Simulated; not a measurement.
# C₂HSi (doublet): r2SCAN, PBE0 over a scan of the distance C2–Si3, cc-pVDZ

How well do these functionals follow the top wave-function level for C₂HSi (doublet) over a scan of the distance C2–Si3?

Method: cc-pVDZ, all electrons in the functionals; program: unnamed code, Gaussian basis.

The runs, in order: r2SCAN, PBE0, at 1.380 Å; 1.532 Å; 1.694 Å; 1.874 Å; 2.083 Å; 2.370 Å; 2.670 Å; 3.090 Å; 3.652 Å; 4.633 Å; 5.759 Å.

21 further runs of the same task are left out: 16 that didn't finish, 5 set aside as unsound or not needed.

### Step 1. The system

The geometry derives from a PBE0/def2-TZVP stationary point (not a proven minimum). One bond is set to the value named and the two fragments are kept rigid.

4 atoms, charge 0, spin multiplicity 2.

Atoms are counted from 1 here; the program's logs count them from 0.

Bond lengths: C1–C2 1.277 Å, C2–Si3 1.532 Å, Si3–H4 1.502 Å. Angles: C1–C2–Si3 166.4°, C2–Si3–H4 118.3°.

No dispersion term is added.

The geometry shown and the zero of energy belong to the point 1.532 Å. The yardstick, UCCSDT(Q), and other wave-function levels (R restricted, U unrestricted, valence and pair active spaces) come from earlier runs.

### Step 2. r2SCAN, 1.380 Å

in.yaml

```yaml
crystal:
  periodic: [false, false, false]
  atoms:
    - {symbol: C, position_ang: [0.000000, -0.013741, 1.748997]}
    - {symbol: C, position_ang: [0.000000, 0.110609, 0.477952]}
    - {symbol: Si, position_ang: [0.000000, -0.081948, -0.888548]}
    - {symbol: H, position_ang: [0.000000, 1.129139, -1.777781]}
basis:
  gaussian: {orbitals: cc-pVDZ}
magnetization: {spin_polarized: true, initial_magnetization: 1}
hamiltonian: {xc: {name: r2SCAN}}
output: {forces: true}
```

On the command line:

```sh
> dft run in.yaml --threads 1 --pin off --events-out ev --progress --plain --max-ram 2393MiB
```

Log:

```text
Functional definition: r2SCAN
  name "r2SCAN"
  cite "Furness, Kaplan, Ning, Perdew & Sun, J. Phys. Chem. Lett. 11, 8208 (2020) doi:10.1021/acs.jpclett.0c02405"
  cite "Furness, Kaplan, Ning, Perdew & Sun, J. Phys. Chem. Lett. 11, 9248 (2020) doi:10.1021/acs.jpclett.0c03077"
  parent r2scan
  parameter k0 = 0.174
  parameter k1 = 0.065
  parameter a1 = 4.9479
  exchange = r2scan_x(k0 = k0, k1 = k1, a1 = a1)
  correlation = r2scan_c
656 factors; their error is unknown
mean field evaluation 1: about -9946.1696 eV, gradient 4.2e1 eV
mean field evaluation 2: about -9895.7641 eV, gradient 8.6e1 eV
mean field evaluation 4: about -9954.3972 eV, gradient 1.8e1 eV
mean field evaluation 8: about -9956.5196 eV, gradient 6.6e-2 eV
mean field evaluation 16: about -9956.5061 eV, gradient 3.1e-4 eV
mean field -9956.50612575 eV, -365.8948513591 hartree, gradient 3.9e-5 eV, S^2 0.765200; 1 other end points of the search recorded, 0 dependent functions left out
the calculation of the forces begins
reference -9956.50613427 eV, -365.8948516720 hartree; 14, 13 occupied and 37, 38 virtual orbitals, 656 factors
Total energy: -9956.50613427 eV, -365.8948516720 hartree
Atom 0 at     0.000000    -0.013741     1.748997 Å, force    -0.000000    -0.145056     1.502089 eV/Å
Atom 1 at     0.000000     0.110609     0.477952 Å, force    -0.000000     3.271664    23.394695 eV/Å
Atom 2 at     0.000000    -0.081948    -0.888548 Å, force     0.000000    -3.148324   -24.452193 eV/Å
Atom 3 at     0.000000     1.129139    -1.777781 Å, force    -0.000000     0.021717    -0.444592 eV/Å
Dipole moment:     0.000000    -0.019748    -0.776637 e Å
```

Run time: 3.9 s. Hardware: 1 thread of Arm Neoverse V2, shared host.

From the report: ⟨S²⟩ of the determinant 0.765 (pure doublet: 0.75).

### Step 3. r2SCAN, 1.532 Å

in.yaml

```yaml
crystal:
  periodic: [false, false, false]
  atoms:
    - {symbol: C, position_ang: [0.000000, -0.002124, 1.831440]}
    - {symbol: C, position_ang: [0.000000, 0.122226, 0.560395]}
    - {symbol: Si, position_ang: [0.000000, -0.091540, -0.956618]}
    - {symbol: H, position_ang: [0.000000, 1.119547, -1.845851]}
basis:
  gaussian: {orbitals: cc-pVDZ}
magnetization: {spin_polarized: true, initial_magnetization: 1}
hamiltonian: {xc: {name: r2SCAN}}
output: {forces: true}
```

The command is unchanged.

Log, cut to the lines that bear on the results:

```text
Functional definition: r2SCAN
  name "r2SCAN"
  cite "Furness, Kaplan, Ning, Perdew & Sun, J. Phys. Chem. Lett. 11, 8208 (2020) doi:10.1021/acs.jpclett.0c02405"
  cite "Furness, Kaplan, Ning, Perdew & Sun, J. Phys. Chem. Lett. 11, 9248 (2020) doi:10.1021/acs.jpclett.0c03077"
  parent r2scan
[...]
656 factors; their error is unknown
[...]
mean field -9958.99039792 eV, -365.9861466773 hartree, gradient 3.9e-5 eV, S^2 0.765193; 2 other end points of the search recorded, 0 dependent functions left out
[...]
reference -9958.99040643 eV, -365.9861469902 hartree; 14, 13 occupied and 37, 38 virtual orbitals, 656 factors
Total energy: -9958.99040643 eV, -365.9861469902 hartree
Atom 0 at     0.000000    -0.002124     1.831440 Å, force    -0.000000    -0.131655     1.493321 eV/Å
Atom 1 at     0.000000     0.122226     0.560395 Å, force     0.000000     1.253394     7.740530 eV/Å
Atom 2 at     0.000000    -0.091540    -0.956618 Å, force    -0.000000    -1.206037    -8.962364 eV/Å
Atom 3 at     0.000000     1.119547    -1.845851 Å, force    -0.000000     0.084298    -0.271487 eV/Å
Dipole moment:     0.000000    -0.020000    -0.897031 e Å
```

Wall time 6 s (1 thread of Arm Neoverse V2, shared host).

From the report: ⟨S²⟩ of the determinant 0.765 (pure doublet: 0.75).

### Step 4. r2SCAN, 1.694 Å

in.yaml

```yaml
crystal:
  periodic: [false, false, false]
  atoms:
    - {symbol: C, position_ang: [0.000000, 0.010293, 1.919554]}
    - {symbol: C, position_ang: [0.000000, 0.134643, 0.648509]}
    - {symbol: Si, position_ang: [0.000000, -0.101792, -1.029371]}
    - {symbol: H, position_ang: [0.000000, 1.109295, -1.918604]}
basis:
  gaussian: {orbitals: cc-pVDZ}
magnetization: {spin_polarized: true, initial_magnetization: 1}
hamiltonian: {xc: {name: r2SCAN}}
output: {forces: true}
```

Launched as before.

Log, cut to the lines that bear on the results:

```text
Functional definition: r2SCAN
  name "r2SCAN"
  cite "Furness, Kaplan, Ning, Perdew & Sun, J. Phys. Chem. Lett. 11, 8208 (2020) doi:10.1021/acs.jpclett.0c02405"
  cite "Furness, Kaplan, Ning, Perdew & Sun, J. Phys. Chem. Lett. 11, 9248 (2020) doi:10.1021/acs.jpclett.0c03077"
  parent r2scan
[...]
656 factors; their error is unknown
[...]
mean field -9959.72758855 eV, -366.0132379333 hartree, gradient 3.0e-5 eV, S^2 0.766160; 2 other end points of the search recorded, 0 dependent functions left out
[...]
reference -9959.72759708 eV, -366.0132382467 hartree; 14, 13 occupied and 37, 38 virtual orbitals, 656 factors
Total energy: -9959.72759708 eV, -366.0132382467 hartree
Atom 0 at     0.000000     0.010293     1.919554 Å, force    -0.000000    -0.101637     1.459188 eV/Å
Atom 1 at     0.000000     0.134643     0.648509 Å, force     0.000000     0.190745    -0.647426 eV/Å
Atom 2 at     0.000000    -0.101792    -1.029371 Å, force    -0.000000    -0.275436    -0.683085 eV/Å
Atom 3 at     0.000000     1.109295    -1.918604 Å, force    -0.000000     0.186328    -0.128677 eV/Å
Dipole moment:     0.000000    -0.025926    -1.001663 e Å
```

Run time: 5.5 s. Hardware: 1 thread of Arm Neoverse V2, shared host.

From the report: ⟨S²⟩ of the determinant 0.766 (pure doublet: 0.75).

From 1.532 Å: -0.737 eV.

### Step 5. r2SCAN, 1.874 Å

in.yaml

```yaml
crystal:
  periodic: [false, false, false]
  atoms:
    - {symbol: C, position_ang: [0.000000, 0.024015, 2.016936]}
    - {symbol: C, position_ang: [0.000000, 0.148365, 0.745891]}
    - {symbol: Si, position_ang: [0.000000, -0.113122, -1.109776]}
    - {symbol: H, position_ang: [0.000000, 1.097965, -1.999009]}
basis:
  gaussian: {orbitals: cc-pVDZ}
magnetization: {spin_polarized: true, initial_magnetization: 1}
hamiltonian: {xc: {name: r2SCAN}}
```

Launched as before.

Log, cut to the lines that bear on the results:

```text
Functional definition: r2SCAN
  name "r2SCAN"
  cite "Furness, Kaplan, Ning, Perdew & Sun, J. Phys. Chem. Lett. 11, 8208 (2020) doi:10.1021/acs.jpclett.0c02405"
  cite "Furness, Kaplan, Ning, Perdew & Sun, J. Phys. Chem. Lett. 11, 9248 (2020) doi:10.1021/acs.jpclett.0c03077"
  parent r2scan
[...]
656 factors; their error is unknown
[...]
mean field -9959.45685718 eV, -366.0032887391 hartree, gradient 2.8e-5 eV, S^2 0.767457; 9 other end points of the search recorded, 0 dependent functions left out
reference -9959.45686573 eV, -366.0032890534 hartree; 14, 13 occupied and 37, 38 virtual orbitals, 656 factors
Total energy: -9959.45686573 eV, -366.0032890534 hartree
```

Run time: 11 s. Hardware: 1 thread of Arm Neoverse V2, shared host.

From the report: ⟨S²⟩ of the determinant 0.767 (pure doublet: 0.75).

From 1.532 Å: -0.466 eV.

### Step 6. r2SCAN, 2.083 Å

in.yaml

```yaml
crystal:
  periodic: [false, false, false]
  atoms:
    - {symbol: C, position_ang: [0.000000, 0.039989, 2.130295]}
    - {symbol: C, position_ang: [0.000000, 0.164339, 0.859250]}
    - {symbol: Si, position_ang: [0.000000, -0.126311, -1.203372]}
    - {symbol: H, position_ang: [0.000000, 1.084776, -2.092605]}
basis:
  gaussian: {orbitals: cc-pVDZ}
magnetization: {spin_polarized: true, initial_magnetization: 1}
hamiltonian: {xc: {name: r2SCAN}}
```

Launched as before.

Log, cut to the lines that bear on the results:

```text
Functional definition: r2SCAN
  name "r2SCAN"
  cite "Furness, Kaplan, Ning, Perdew & Sun, J. Phys. Chem. Lett. 11, 8208 (2020) doi:10.1021/acs.jpclett.0c02405"
  cite "Furness, Kaplan, Ning, Perdew & Sun, J. Phys. Chem. Lett. 11, 9248 (2020) doi:10.1021/acs.jpclett.0c03077"
  parent r2scan
[...]
656 factors; their error is unknown
[...]
mean field -9958.65079480 eV, -365.9736664929 hartree, gradient 1.3e-5 eV, S^2 0.772887; 13 other end points of the search recorded, 0 dependent functions left out
reference -9958.65080342 eV, -365.9736668097 hartree; 14, 13 occupied and 37, 38 virtual orbitals, 656 factors
Total energy: -9958.65080342 eV, -365.9736668097 hartree
```

It took 20 s on 1 thread of Arm Neoverse V2, shared host.

From the report: ⟨S²⟩ of the determinant 0.773 (pure doublet: 0.75).

From 1.532 Å: +0.340 eV.

### Step 7. r2SCAN, 2.370 Å

in.yaml

```yaml
crystal:
  periodic: [false, false, false]
  atoms:
    - {symbol: C, position_ang: [0.000000, 0.061924, 2.285960]}
    - {symbol: C, position_ang: [0.000000, 0.186274, 1.014915]}
    - {symbol: Si, position_ang: [0.000000, -0.144422, -1.331899]}
    - {symbol: H, position_ang: [0.000000, 1.066665, -2.221132]}
basis:
  gaussian: {orbitals: cc-pVDZ}
magnetization: {spin_polarized: true, initial_magnetization: 1}
hamiltonian: {xc: {name: r2SCAN}}
```

Launched as before.

Log, cut to the lines that bear on the results:

```text
Functional definition: r2SCAN
  name "r2SCAN"
  cite "Furness, Kaplan, Ning, Perdew & Sun, J. Phys. Chem. Lett. 11, 8208 (2020) doi:10.1021/acs.jpclett.0c02405"
  cite "Furness, Kaplan, Ning, Perdew & Sun, J. Phys. Chem. Lett. 11, 9248 (2020) doi:10.1021/acs.jpclett.0c03077"
  parent r2scan
[...]
656 factors; their error is unknown
[...]
mean field -9957.52608512 eV, -365.9323341747 hartree, gradient 6.1e-6 eV, S^2 0.790430; 11 other end points of the search recorded, 0 dependent functions left out
reference -9957.52609395 eV, -365.9323344992 hartree; 14, 13 occupied and 37, 38 virtual orbitals, 656 factors
Total energy: -9957.52609395 eV, -365.9323344992 hartree
```

It took 24 s on 1 thread of Arm Neoverse V2, shared host.

From the report: ⟨S²⟩ of the determinant 0.790 (pure doublet: 0.75).

From 1.532 Å: +1.464 eV.

### Step 8. r2SCAN, 2.670 Å

in.yaml

```yaml
crystal:
  periodic: [false, false, false]
  atoms:
    - {symbol: C, position_ang: [0.000000, 0.084853, 2.448677]}
    - {symbol: C, position_ang: [0.000000, 0.209203, 1.177632]}
    - {symbol: Si, position_ang: [0.000000, -0.163354, -1.466248]}
    - {symbol: H, position_ang: [0.000000, 1.047733, -2.355481]}
basis:
  gaussian: {orbitals: cc-pVDZ}
magnetization: {spin_polarized: true, initial_magnetization: 1}
hamiltonian: {xc: {name: r2SCAN}}
output: {forces: true}
```

Same command.

Log, cut to the lines that bear on the results:

```text
Functional definition: r2SCAN
  name "r2SCAN"
  cite "Furness, Kaplan, Ning, Perdew & Sun, J. Phys. Chem. Lett. 11, 8208 (2020) doi:10.1021/acs.jpclett.0c02405"
  cite "Furness, Kaplan, Ning, Perdew & Sun, J. Phys. Chem. Lett. 11, 9248 (2020) doi:10.1021/acs.jpclett.0c03077"
  parent r2scan
[...]
656 factors; their error is unknown
[...]
mean field -9956.60607783 eV, -365.8985245304 hartree, gradient 1.0e-7 eV, S^2 0.848659; 16 other end points of the search recorded, 0 dependent functions left out
[...]
reference -9956.60608697 eV, -365.8985248662 hartree; 14, 13 occupied and 37, 38 virtual orbitals, 656 factors
Total energy: -9956.60608697 eV, -365.8985248662 hartree
Atom 0 at     0.000000     0.084853     2.448677 Å, force     0.000000     0.220356    -1.866083 eV/Å
Atom 1 at     0.000000     0.209203     1.177632 Å, force    -0.000000    -0.198285    -0.819239 eV/Å
Atom 2 at     0.000000    -0.163354    -1.466248 Å, force     0.000000    -1.081592     2.549359 eV/Å
Atom 3 at     0.000000     1.047733    -2.355481 Å, force    -0.000000     1.059521     0.135963 eV/Å
Dipole moment:    -0.000000    -0.035895    -0.972799 e Å
```

It took 34 s on 1 thread of Arm Neoverse V2, shared host.

From the report: ⟨S²⟩ of the determinant 0.849 (pure doublet: 0.75).

From 1.532 Å: +2.384 eV.

### Step 9. r2SCAN, 3.090 Å

in.yaml

```yaml
crystal:
  periodic: [false, false, false]
  atoms:
    - {symbol: C, position_ang: [0.000000, -0.180454, 2.705478]}
    - {symbol: C, position_ang: [0.000000, -0.056104, 1.434433]}
    - {symbol: Si, position_ang: [0.000000, -0.487265, -1.625339]}
    - {symbol: H, position_ang: [0.000000, 0.723822, -2.514572]}
basis:
  gaussian: {orbitals: cc-pVDZ}
magnetization: {spin_polarized: true, initial_magnetization: 1}
hamiltonian: {xc: {name: r2SCAN}}
output: {forces: true}
```

Same command.

Log, cut to the lines that bear on the results:

```text
Functional definition: r2SCAN
  name "r2SCAN"
  cite "Furness, Kaplan, Ning, Perdew & Sun, J. Phys. Chem. Lett. 11, 8208 (2020) doi:10.1021/acs.jpclett.0c02405"
  cite "Furness, Kaplan, Ning, Perdew & Sun, J. Phys. Chem. Lett. 11, 9248 (2020) doi:10.1021/acs.jpclett.0c03077"
  parent r2scan
[...]
656 factors; their error is unknown
[...]
mean field -9955.68650618 eV, -365.8647308953 hartree, gradient 1.4e-6 eV, S^2 0.936389; 12 other end points of the search recorded, 0 dependent functions left out
[...]
reference -9955.68651564 eV, -365.8647312432 hartree; 14, 13 occupied and 37, 38 virtual orbitals, 656 factors
Total energy: -9955.68651564 eV, -365.8647312432 hartree
Atom 0 at     0.000000    -0.180454     2.705478 Å, force     0.000000     0.098689    -1.459506 eV/Å
Atom 1 at     0.000000    -0.056104     1.434433 Å, force    -0.000000    -0.083459    -0.312397 eV/Å
Atom 2 at     0.000000    -0.487265    -1.625339 Å, force     0.000000    -0.920195     1.813355 eV/Å
Atom 3 at     0.000000     0.723822    -2.514572 Å, force    -0.000000     0.904966    -0.041452 eV/Å
Dipole moment:    -0.000000    -0.041013    -1.202638 e Å
```

Run time: 48 s. Hardware: 1 thread of Arm Neoverse V2, shared host.

From the report: ⟨S²⟩ of the determinant 0.936 (pure doublet: 0.75).

From 1.532 Å: +3.304 eV.

### Step 10. r2SCAN, 3.652 Å

in.yaml

```yaml
crystal:
  periodic: [false, false, false]
  atoms:
    - {symbol: C, position_ang: [0.000000, -0.141244, 2.983729]}
    - {symbol: C, position_ang: [0.000000, -0.016894, 1.712684]}
    - {symbol: Si, position_ang: [0.000000, -0.526474, -1.903590]}
    - {symbol: H, position_ang: [0.000000, 0.684613, -2.792823]}
basis:
  gaussian: {orbitals: cc-pVDZ}
magnetization: {spin_polarized: true, initial_magnetization: 1}
hamiltonian: {xc: {name: r2SCAN}}
```

Launched as before.

Log, cut to the lines that bear on the results:

```text
Functional definition: r2SCAN
  name "r2SCAN"
  cite "Furness, Kaplan, Ning, Perdew & Sun, J. Phys. Chem. Lett. 11, 8208 (2020) doi:10.1021/acs.jpclett.0c02405"
  cite "Furness, Kaplan, Ning, Perdew & Sun, J. Phys. Chem. Lett. 11, 9248 (2020) doi:10.1021/acs.jpclett.0c03077"
  parent r2scan
[...]
656 factors; their error is unknown
[...]
mean field -9955.16249890 eV, -365.8454739832 hartree, gradient 1.6e-6 eV, S^2 1.370389; 16 other end points of the search recorded, 0 dependent functions left out
reference -9955.16250916 eV, -365.8454743602 hartree; 14, 13 occupied and 37, 38 virtual orbitals, 656 factors
Total energy: -9955.16250916 eV, -365.8454743602 hartree
```

Run time: 63 s. Hardware: 1 thread of Arm Neoverse V2, shared host.

From the report: ⟨S²⟩ of the determinant 1.370 (pure doublet: 0.75). The determinant is far from a pure spin state, so its energy mixes those of several spin states (harmless only where they are near-degenerate, as at dissociation).

From 1.532 Å: +3.828 eV.

### Step 11. r2SCAN, 4.633 Å

in.yaml

```yaml
crystal:
  periodic: [false, false, false]
  atoms:
    - {symbol: C, position_ang: [0.000000, -0.072803, 3.469430]}
    - {symbol: C, position_ang: [0.000000, 0.051547, 2.198385]}
    - {symbol: Si, position_ang: [0.000000, -0.594916, -2.389291]}
    - {symbol: H, position_ang: [0.000000, 0.616171, -3.278524]}
basis:
  gaussian: {orbitals: cc-pVDZ}
magnetization: {spin_polarized: true, initial_magnetization: 1}
hamiltonian: {xc: {name: r2SCAN}}
output: {forces: true}
```

The command is unchanged.

Log, cut to the lines that bear on the results:

```text
Functional definition: r2SCAN
  name "r2SCAN"
  cite "Furness, Kaplan, Ning, Perdew & Sun, J. Phys. Chem. Lett. 11, 8208 (2020) doi:10.1021/acs.jpclett.0c02405"
  cite "Furness, Kaplan, Ning, Perdew & Sun, J. Phys. Chem. Lett. 11, 9248 (2020) doi:10.1021/acs.jpclett.0c03077"
  parent r2scan
[...]
656 factors; their error is unknown
[...]
mean field -9954.90716916 eV, -365.8360907881 hartree, gradient 1.5e-10 eV, S^2 1.528941; 24 other end points of the search recorded, 0 dependent functions left out
[...]
reference -9954.90717983 eV, -365.8360911805 hartree; 14, 13 occupied and 37, 38 virtual orbitals, 656 factors
Total energy: -9954.90717983 eV, -365.8360911805 hartree
Atom 0 at     0.000000    -0.072803     3.469430 Å, force     0.000000    -0.208785     2.116075 eV/Å
Atom 1 at     0.000000     0.051547     2.198385 Å, force     0.000000     0.208473    -2.205311 eV/Å
Atom 2 at     0.000000    -0.594916    -2.389291 Å, force    -0.000000    -0.549448     0.448296 eV/Å
Atom 3 at     0.000000     0.616171    -3.278524 Å, force     0.000000     0.549760    -0.359059 eV/Å
Dipole moment:    -0.000000    -0.062800    -1.125714 e Å
```

Wall time 1.9 min (1 thread of Arm Neoverse V2, shared host).

From the report: ⟨S²⟩ of the determinant 1.529 (pure doublet: 0.75). The determinant is far from a pure spin state, so its energy mixes those of several spin states (harmless only where they are near-degenerate, as at dissociation).

From 1.532 Å: +4.083 eV.

### Step 12. r2SCAN, 5.759 Å

in.yaml

```yaml
crystal:
  periodic: [false, false, false]
  atoms:
    - {symbol: C, position_ang: [0.000000, 0.005755, 4.026922]}
    - {symbol: C, position_ang: [0.000000, 0.130105, 2.755877]}
    - {symbol: Si, position_ang: [0.000000, -0.673474, -2.946783]}
    - {symbol: H, position_ang: [0.000000, 0.537613, -3.836016]}
basis:
  gaussian: {orbitals: cc-pVDZ}
magnetization: {spin_polarized: true, initial_magnetization: 1}
hamiltonian: {xc: {name: r2SCAN}}
```

Launched as before.

Log, cut to the lines that bear on the results:

```text
Functional definition: r2SCAN
  name "r2SCAN"
  cite "Furness, Kaplan, Ning, Perdew & Sun, J. Phys. Chem. Lett. 11, 8208 (2020) doi:10.1021/acs.jpclett.0c02405"
  cite "Furness, Kaplan, Ning, Perdew & Sun, J. Phys. Chem. Lett. 11, 9248 (2020) doi:10.1021/acs.jpclett.0c03077"
  parent r2scan
[...]
656 factors; their error is unknown
[...]
mean field -9954.85448201 eV, -365.8341545711 hartree, gradient 7.4e-6 eV, S^2 1.564408; 27 other end points of the search recorded, 0 dependent functions left out
reference -9954.85449338 eV, -365.8341549888 hartree; 14, 13 occupied and 37, 38 virtual orbitals, 656 factors
Total energy: -9954.85449338 eV, -365.8341549888 hartree
```

It took 2.4 min on 1 thread of Arm Neoverse V2, shared host.

From the report: ⟨S²⟩ of the determinant 1.564 (pure doublet: 0.75). The determinant is far from a pure spin state, so its energy mixes those of several spin states (harmless only where they are near-degenerate, as at dissociation).

From 1.532 Å: +4.136 eV.

### Step 13. PBE0, 1.380 Å

in.yaml

```yaml
crystal:
  periodic: [false, false, false]
  atoms:
    - {symbol: C, position_ang: [0.000000, -0.013741, 1.748997]}
    - {symbol: C, position_ang: [0.000000, 0.110609, 0.477952]}
    - {symbol: Si, position_ang: [0.000000, -0.081948, -0.888548]}
    - {symbol: H, position_ang: [0.000000, 1.129139, -1.777781]}
basis:
  gaussian: {orbitals: cc-pVDZ}
magnetization: {spin_polarized: true, initial_magnetization: 1}
hamiltonian: {xc: {name: PBE0}}
output: {forces: true, orbitals: {seedname: orbitals}}
```

Launched as before.

Log, cut to the lines that bear on the results:

```text
Functional definition: PBE0
  name "PBE0"
  cite "Adamo & Barone, J. Chem. Phys. 110, 6158 (1999) doi:10.1063/1.478522"
  cite "Perdew, Burke & Ernzerhof, Phys. Rev. Lett. 77, 3865 (1996) doi:10.1103/PhysRevLett.77.3865"
  parent pbe
[...]
495 factors; integrals over basis functions are off by at most 1.2e-3 eV
[...]
mean field -9952.53354920 eV, -365.7488618634 hartree, gradient 3.6e-5 eV, S^2 0.764170; 1 other end points of the search recorded, 0 dependent functions left out
[...]
reference -9952.53356887 eV, -365.7488625864 hartree; 14, 13 occupied and 37, 38 virtual orbitals, 495 factors
Total energy: -9952.53356887 eV, -365.7488625864 hartree
Atom 0 at     0.000000    -0.013741     1.748997 Å, force     0.000000    -0.120566     1.123739 eV/Å
Atom 1 at     0.000000     0.110609     0.477952 Å, force     0.000000     3.230974    23.570237 eV/Å
Atom 2 at     0.000000    -0.081948    -0.888548 Å, force    -0.000000    -3.135335   -24.247846 eV/Å
Atom 3 at     0.000000     1.129139    -1.777781 Å, force    -0.000000     0.024928    -0.446130 eV/Å
Dipole moment:     0.000000    -0.018656    -0.765151 e Å
```

Run time: 2 s. Hardware: 1 thread of Arm Neoverse V2, shared host.

From the report: ⟨S²⟩ of the determinant 0.764 (pure doublet: 0.75).

[end of part 1 of 2]
